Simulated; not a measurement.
**BSiH (singlet): trial inputs and their diagnosis at angle B2–Si1–H3 = 87.8°**

3 inputs are run for BSiH (singlet) as typed; the log has to tell whether the result can be used and what must change.

The runs use an electronic-structure code, Gaussian basis; the settings change from run to run.

11 further runs of the same task are left out: 9 that didn't finish, 2 set aside as unsound or not needed.

### 1 What is computed

The geometry derives from a PBE0/def2-TZVP stationary point (not a proven minimum). One angle is set to the value named; bond lengths are kept.

3 atoms, charge 0, spin multiplicity 1.

Atoms are counted from 1 here; the program's logs count them from 0.

Bond lengths: Si1–B2 2.039 Å, Si1–H3 1.516 Å. Angles: B2–Si1–H3 87.8°.

### 2 Input 1

in.yaml

```yaml
crystal:
  periodic: [false, false, false]
  atoms:
    - {symbol: Si, position_ang: [-0.425542, 0.000000, 0.356409]}
    - {symbol: B, position_ang: [1.043341, 0.000000, -1.057129]}
    - {symbol: H, position_ang: [0.666716, 0.000000, 1.407513]}
basis:
  gaussian: {orbitals: 6-31G}
magnetization: {spin_polarized: true, initial_magnetization: 6}
correlation: {method: ccsd, electrons: outside_noble_gas, diis_vectors: 1}
scf: {lower_state_search: full}
```

Run with:

```console
> dft run in.yaml --threads 1 --pin off --events-out ev --progress --plain --max-ram 2393MiB
```

Standard output, cut to the lines that bear on the results:

```text
Functional definition: HF
  name "HF"
  cite "Fock, Z. Phys. 61, 126 (1930) doi:10.1007/BF01340294"
  parent pbe
[...]
298 factors; integrals over basis functions are off by at most 2.1e-4 eV
[...]
mean field -8538.06714530 eV, -313.7681802802 hartree, gradient 7.1e-6 eV, S^2 12.009521; 6 other end points of the search recorded, 0 dependent functions left out
determinant -8538.06714530 eV, -313.7681802802 hartree, with singles and doubles -8539.39567915 eV, -313.8170029983 hartree
determinant -8535.66298371 eV, -313.6798289713 hartree, with singles and doubles -8537.11385232 eV, -313.7331474091 hartree
determinant -8534.77225583 eV, -313.6470953255 hartree, with singles and doubles -8536.17613041 eV, -313.6986867646 hartree
6 core orbitals not correlated: weight in the atoms' cores, before any rotation towards them, 1.000 or more for the frozen orbitals, at most 0.000 for the correlated occupied ones
reference -8538.06714530 eV, -313.7681802802 hartree; 7, 1 occupied and 11, 17 virtual orbitals, 298 factors
second order -0.88275649 eV of doubles, -0.00000000 eV of singles
cycle   1  -1.32903315 eV  change   -5.0e-4 eV  update   5.9e-4
[...]
cycle   8  -1.32953784 eV  change   -6.8e-6 eV  update   6.2e-6
Total energy: -8539.39668314 eV, -313.8170398945 hartree
```

Run time: 0.63 s. Hardware: 1 thread of Arm Neoverse V1, shared host.

What is wrong: The run converged, which proves nothing about the input. Far too many unpaired electrons are asked for. Its energy belongs to the state of multiplicity 7, not to the singlet that was meant. Cure: set initial_magnetization to that of the wanted state.

### 3 Input 2

in.yaml

```yaml
crystal:
  periodic: [false, false, false]
  atoms:
    - {symbol: Si, position_ang: [-0.425542, 0.000000, 0.356409]}
    - {symbol: B, position_ang: [1.043341, 0.000000, -1.057129]}
    - {symbol: H, position_ang: [0.666716, 0.000000, 1.407513]}
basis:
  gaussian: {orbitals: "6-31++G**"}
magnetization: {spin_polarized: false}
correlation: {method: ccsd_t, frozen_orbitals: {Si: 9}}
output: {forces: true}
```

The command is unchanged.

Standard output:

```text
Functional definition: HF
  name "HF"
  cite "Fock, Z. Phys. 61, 126 (1930) doi:10.1007/BF01340294"
  parent pbe
  exchange = exact_x
  correlation = 0
Error: "frozen_orbitals" has no count for B
```

Wall time 0.03 s (1 thread of Arm Neoverse V1, shared host).

**Diagnosis.** The run was refused. The frozen-orbital counts are incomplete or too large. To mend it, leave frozen_orbitals out, or give each element a count that its core has.

### 4 Input 3

in.yaml

```yaml
crystal:
  periodic: [false, false, false]
  atoms:
    - {symbol: Si, position_ang: [-0.425542, 0.000000, 0.356409]}
    - {symbol: B, position_ang: [1.043341, 0.000000, -1.057129]}
    - {symbol: H, position_ang: [0.666716, 0.000000, 1.407513]}
basis:
  gaussian: {orbitals: def2-TZVPP}
magnetization: {spin_polarized: false}
correlation: {method: ccsdtq, electrons: all}
output: {forces: true}
```

Same command.

Standard output:

```text
Functional definition: HF
  name "HF"
  cite "Fock, Z. Phys. 61, 126 (1930) doi:10.1007/BF01340294"
  parent pbe
  exchange = exact_x
  correlation = 0
1056 factors; integrals over basis functions are off by at most 2.3e-7 eV
mean field evaluation 1: about -8542.1667 eV, gradient 1.1e1 eV
mean field evaluation 2: about -8542.1695 eV, gradient 1.1e1 eV
mean field evaluation 4: about -8543.0971 eV, gradient 2.1e0 eV
mean field evaluation 8: about -8543.2144 eV, gradient 3.9e-1 eV
mean field evaluation 16: about -8543.2225 eV, gradient 1.5e-6 eV
mean field evaluation 32: about -8542.6710 eV, gradient 1.0e1 eV
mean field evaluation 64: about -8544.0727 eV, gradient 1.2e0 eV
mean field evaluation 96: about -8543.2223 eV, gradient 7.1e-2 eV
mean field evaluation 128: about -8544.1839 eV, gradient 4.4e-3 eV
mean field -8544.18389235 eV, -313.9929665879 hartree, gradient 1.7e-6 eV, S^2 0.000000; 7 other end points of the search recorded, 0 dependent functions left out; unrestricted orbitals would lower it
mean field evaluation 160: about -8545.3743 eV, gradient 2.2e-4 eV
determinant -8544.18389235 eV, -313.9929665879 hartree, with singles and doubles -8554.39689147 eV, -314.3682873830 hartree
determinant -8543.22246048 eV, -313.9576346185 hartree, with singles and doubles -8554.27898950 eV, -314.3639545656 hartree
determinant -8544.18389235 eV, -313.9929665879 hartree, with singles and doubles -8554.28478732 eV, -314.3641676313 hartree
determinant -8543.22246048 eV, -313.9576346185 hartree, with singles and doubles -8554.16010468 eV, -314.3595856290 hartree
unrestricted determinant -8545.37425114 eV, -314.0367114666 hartree, S^2 1.2759
reference -8543.22246048 eV, -313.9576346185 hartree; 10, 10 occupied and 77, 77 virtual orbitals, 1056 factors
Error: the run needs more than the 2.33 GiB of memory given, because the steps of its equations don't fit beside its arrays
refused for memory
```

It took 26 s on 1 thread of Arm Neoverse V1, shared host; peak memory 0.74 GiB.

Diagnosis: The run was refused for memory. The method is too large for the memory allowed. Fix: freeze cores, shrink the basis or take a lower level.

### 5 How the runs ended

| input | level | ended | cause | time |
| --- | --- | --- | --- | --- |
| 1 | CCSD on UHF/6-31G | converged | far too many unpaired electrons are asked for | 0.63 s |
| 2 | CCSD(T) on RHF/6-31++G** | refused | the frozen-orbital counts are incomplete or too large | 0.03 s |
| 3 | CCSDTQ on RHF/def2-TZVPP | out of memory | the method is too large for the memory allowed | 26 s |

1 converged, 1 refused, 1 out of memory. The input that converges on a wrong geometry or spin is the dangerous one: no error points at it, so geometry and ⟨S²⟩ have to be checked.
